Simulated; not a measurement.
In plane-wave PAW r²SCAN, Bi in the A7 (α-As type) structure (R-3m) relaxes to a = 4.534 Å, c = 12.374 Å.

Electronic character: no gap, with almost no states at the Fermi level (zero-gap or semimetallic).

Measured, for comparison: V (Å³/atom) 35.13 [static lattice; 0 K; as given in K. Lejaeghere, V. Van Speybroeck, G. Van Oost et al., Critical reviews in solid state and materials sciences (2013), arXiv:1204.2733] against 36.71. The calculation is for a static lattice.

The cell was relaxed with r²SCAN under the symmetry of its start. Axis ratios of metals converge slowly with the k-mesh, so a and c are less sure than the volume. Scalar-relativistic: spin–orbit coupling is off unless named, which matters more the heavier the elements.

Potentials: the later of the program's two PAW sets.
